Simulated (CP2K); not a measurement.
# C2H3Cl (SMILES C=CCl) at r2SCAN/TZV2P-MOLOPT-SCAN-GTH (core potential)

Aim: the energy change on altering one bond length of C2H3Cl at r2SCAN/TZV2P-MOLOPT-SCAN-GTH (core potential), from 2 runs. 

Program for the calculation: CP2K 2026.2.

**What was measured.**

From NIST CCCBDB, for the gas: dipole moment 1.45 D.

How close the calculation comes is told below.

## Step 1: The system as given

C2H3Cl: 6 atoms, total charge 0, spin state singlet. SMILES: `C=CCl`. The coordinates come from a PBE0-D4/def2-TZVP relaxation.

Bond lengths: C1–C2 1.320 Å, C2–Cl3 1.721 Å, C1–H4 1.083 Å, C1–H5 1.083 Å, C2–H6 1.083 Å. Angles: C1–C2–Cl3 123.5°, C1–C2–H6 123.6°, Cl3–C2–H6 112.9°, C2–C1–H4 122.1°, C2–C1–H5 119.4°, H4–C1–H5 118.4°.

## Step 2: The energy at r2SCAN/TZV2P-MOLOPT-SCAN-GTH (core potential)

Contents of run.inp:

```
&GLOBAL
    PROJECT run
    RUN_TYPE ENERGY
    PRINT_LEVEL MEDIUM
&END

&FORCE_EVAL
    METHOD QS
    &DFT
        BASIS_SET_FILE_NAME BASIS_MOLOPT_UZH
        POTENTIAL_FILE_NAME POTENTIAL_UZH
        &QS
            METHOD GPW
            EPS_DEFAULT 1.0E-10
        &END
        &MGRID
            CUTOFF 550
            REL_CUTOFF 50
            NGRIDS 4
        &END
        &POISSON
            PERIODIC NONE
            POISSON_SOLVER MULTIPOLE
        &END
        &SCF
            SCF_GUESS ATOMIC
            EPS_SCF 1.0E-06
            MAX_SCF 100
            ADDED_MOS 10
            &DIAGONALIZATION
                ALGORITHM STANDARD
            &END
            &MIXING
                METHOD DIRECT_P_MIXING
                ALPHA 0.4
            &END
        &END
        &XC
            &XC_FUNCTIONAL
                &MGGA_X_R2SCAN
                &END
                &MGGA_C_R2SCAN
                &END
            &END
        &END
        &PRINT
            &MOMENTS
                PERIODIC F
                REFERENCE COM
                MAX_MOMENT 1
            &END
            &MO ON
                ENERGIES T
                OCCUPATION_NUMBERS T
                NDIGITS 6
                &EACH
                    QS_SCF 0
                &END
                ADD_LAST NUMERIC
            &END
            &HIRSHFELD OFF
            &END
        &END
    &END
    &SUBSYS
        &CELL
            ABC 8.8 9.8 9.2
            PERIODIC NONE
        &END
        &COORD
            C     -0.461860     0.202020    -0.539180
            C      0.378470    -0.011560     0.455830
            Cl     0.897380    -1.579540     0.939640
            H     -0.883050    -0.607730    -1.121290
            H     -0.744690     1.217510    -0.788270
            H      0.813760     0.779300     1.053260
        &END
        &TOPOLOGY
            &CENTER_COORDINATES
            &END
        &END
        &KIND C
            BASIS_SET TZV2P-MOLOPT-SCAN-GTH-q4
            POTENTIAL GTH-SCAN-q4
        &END
        &KIND Cl
            BASIS_SET TZV2P-MOLOPT-SCAN-GTH-q7
            POTENTIAL GTH-SCAN-q7
        &END
        &KIND H
            BASIS_SET TZV2P-MOLOPT-SCAN-GTH-q1
            POTENTIAL GTH-SCAN-q1
        &END
    &END
&END
```

Launch:

```bash
OMP_NUM_THREADS=1 cp2k.psmp -i run.inp > run.out 2>&1
```

What it wrote, cut to the lines that bear on the results:

```text
CP2K| version string:                                       CP2K version 2026.2
[...]
 GLOBAL| Method name                                                        CP2K
[...]
 GLOBAL| Run type                                                         ENERGY
[...]
 DFT| Spin restricted Kohn-Sham (RKS) calculation                            RKS
 DFT| Multiplicity                                                             1
[...]
 DFT| Charge                                                                   0
[...]
 FUNCTIONAL| MGGA_X_R2SCAN:
[...]
 FUNCTIONAL| MGGA_C_R2SCAN:
[...]
 QS| Method:                                                                 GPW
[...]
 QS| Density cutoff [a.u.]:                                                275.0
[...]
 QS| Relative density cutoff [a.u.]:                                        25.0
[...]
                             - Atoms:                                          6
[...]
                             - Spherical basis functions:                    129
[...]
 Number of electrons:                                                         18
[...]
     1 P_Mix/Diag. 0.40E+00    2.4     0.95514001       -27.8469138044 -2.78E+01
[...]
    15 DIIS/Diag.  0.44E-06    2.8     0.00000054       -28.1190989635 -3.84E-13
  *** SCF run converged in    15 steps ***
[...]
  Overlap energy of the core charge distribution:               0.00000185152657
  Self energy of the core charge distribution:                -65.34378282035875
  Core Hamiltonian energy:                                     17.54808906471287
  Hartree energy:                                              27.10541837009938
  Exchange-correlation energy:                                 -7.42882542949966
  Total energy:                                               -28.11909896351960
[...]
                     Mulliken Population Analysis
 #  Atom  Element  Kind  Atomic population                           Net charge
       1     C        1          4.076741                             -0.076741
       2     C        1          3.828342                              0.171658
       3     Cl       2          7.297133                             -0.297133
       4     H        3          0.923869                              0.076131
       5     H        3          0.935276                              0.064724
       6     H        3          0.938639                              0.061361
 # Total charge                             18.000000                 -0.000000
[...]
  Dipole moment [Debye]
    X= -0.4532759E+00 Y=  0.1212298E+01 Z= -0.4359553E+00  Total=      1.3657170
 ENERGY| Total FORCE_EVAL ( QS ) energy [hartree]            -28.119098963519598
[...]
```

It took 44 s on 1 thread of Arm Neoverse V1, shared host; peak memory 1 GiB.

## Step 3: The distorted shape

Contents of run.inp:

```
&GLOBAL
  PROJECT_NAME run
  RUN_TYPE ENERGY
  PRINT_LEVEL MEDIUM
&END GLOBAL
&FORCE_EVAL
  METHOD QS
  &DFT
    BASIS_SET_FILE_NAME BASIS_MOLOPT_UZH
    POTENTIAL_FILE_NAME POTENTIAL_UZH
    &QS
      METHOD GPW
      EPS_DEFAULT 1.0E-10
    &END QS
    &MGRID
      CUTOFF 550
      REL_CUTOFF 50
      NGRIDS 4
    &END MGRID
    &POISSON
      PERIODIC NONE
      POISSON_SOLVER MULTIPOLE
    &END POISSON
    &SCF
      SCF_GUESS ATOMIC
      EPS_SCF 1.0E-06
      MAX_SCF 150
      ADDED_MOS 3
      &DIAGONALIZATION
        ALGORITHM STANDARD
      &END DIAGONALIZATION
      &MIXING
        METHOD BROYDEN_MIXING
        ALPHA 0.4
        NBUFFER 8
      &END MIXING
    &END SCF
    &XC
      &XC_FUNCTIONAL
        &MGGA_X_R2SCAN
        &END MGGA_X_R2SCAN
        &MGGA_C_R2SCAN
        &END MGGA_C_R2SCAN
      &END XC_FUNCTIONAL
    &END XC
    &PRINT
      &MOMENTS
        PERIODIC F
        REFERENCE COM
        MAX_MOMENT 1
      &END MOMENTS
      &MO ON
        ENERGIES T
        OCCUPATION_NUMBERS T
        NDIGITS 6
        &EACH
          QS_SCF 0
        &END EACH
        ADD_LAST NUMERIC
      &END MO
      &HIRSHFELD OFF
      &END HIRSHFELD
    &END PRINT
  &END DFT
  &SUBSYS
    &CELL
      ABC 8.8 9.8 9.3
      PERIODIC NONE
    &END CELL
    &COORD
      UNIT bohr
      C     -0.7533620     0.6113642    -0.8538482
      C      0.8346316     0.2077565     1.0264482
      Cl     1.8152293    -2.7552963     1.9407166
      H     -1.6687227    -1.1484433    -2.1189310
      H     -1.2878332     2.5303622    -1.3245601
      H      1.6572104     1.7022653     2.1554273
    &END COORD
    &TOPOLOGY
      &CENTER_COORDINATES
      &END CENTER_COORDINATES
    &END TOPOLOGY
    &KIND C
      BASIS_SET TZV2P-MOLOPT-SCAN-GTH-q4
      POTENTIAL GTH-SCAN-q4
    &END KIND
    &KIND Cl
      BASIS_SET TZV2P-MOLOPT-SCAN-GTH-q7
      POTENTIAL GTH-SCAN-q7
    &END KIND
    &KIND H
      BASIS_SET TZV2P-MOLOPT-SCAN-GTH-q1
      POTENTIAL GTH-SCAN-q1
    &END KIND
  &END SUBSYS
&END FORCE_EVAL
```

Launch:

```bash
OMP_NUM_THREADS=1 cp2k.psmp run.inp > run.out
```

What it wrote, cut to the lines that bear on the results:

```text
CP2K| version string:                                       CP2K version 2026.2
[...]
 GLOBAL| Method name                                                        CP2K
[...]
 GLOBAL| Run type                                                         ENERGY
[...]
 DFT| Spin restricted Kohn-Sham (RKS) calculation                            RKS
 DFT| Multiplicity                                                             1
[...]
 DFT| Charge                                                                   0
[...]
 FUNCTIONAL| MGGA_X_R2SCAN:
[...]
 FUNCTIONAL| MGGA_C_R2SCAN:
[...]
 QS| Method:                                                                 GPW
[...]
 QS| Density cutoff [a.u.]:                                                275.0
[...]
 QS| Relative density cutoff [a.u.]:                                        25.0
[...]
                             - Atoms:                                          6
[...]
                             - Spherical basis functions:                    129
[...]
 Number of electrons:                                                         18
[...]
     1 NoMix/Diag. 0.40E+00    2.3     1.00227097       -27.8269053860 -2.78E+01
[...]
    23 Broy./Diag. 0.40E+00    3.0     0.00000071       -28.1062769818  1.34E-07
  *** SCF run converged in    23 steps ***
[...]
  Overlap energy of the core charge distribution:               0.00000153894974
  Self energy of the core charge distribution:                -65.34378282035875
  Core Hamiltonian energy:                                     17.40033042419720
  Hartree energy:                                              27.21395625106110
  Exchange-correlation energy:                                 -7.37678237565065
  Total energy:                                               -28.10627698180137
[...]
  Dipole moment [Debye]
    X= -0.4340398E+00 Y=  0.1227165E+01 Z= -0.4112870E+00  Total=      1.3650941
 ENERGY| Total FORCE_EVAL ( QS ) energy [hartree]            -28.106276981801372
[...]
```

It took 68 s on 1 thread of Arm Neoverse V1, shared host; peak memory 1.8 GiB.

## Step 4: Outcome

Level: r2SCAN/TZV2P-MOLOPT-SCAN-GTH (core potential).

| quantity | value |
| --- | --- |
| first shape: total energy | -28.11910 Eh |
| first shape: dipole moment | 1.37 D |
| first shape: HOMO energy | -6.60 eV |
| first shape: LUMO energy | -1.03 eV |
| first shape: HOMO–LUMO gap | 5.57 eV |
| distorted shape: total energy | -28.10628 Eh |
| distorted shape: dipole moment | 1.37 D |
| distorted shape: HOMO energy | -6.60 eV |
| distorted shape: LUMO energy | -1.02 eV |
| distorted shape: HOMO–LUMO gap | 5.58 eV |
| energy change with the C1–H4 bond stretched from 1.083 to 1.245 Å | 0.349 eV |

With the C1–H4 bond stretched from 1.083 to 1.245 Å the energy rises by 0.35 eV (33.7 kJ/mol). The first shape isn't relaxed at this level, so the change isn't measured from a minimum. The measured dipole moment is 1.45 D (NIST CCCBDB); the computed value is 0.08 D (6 %) too low.
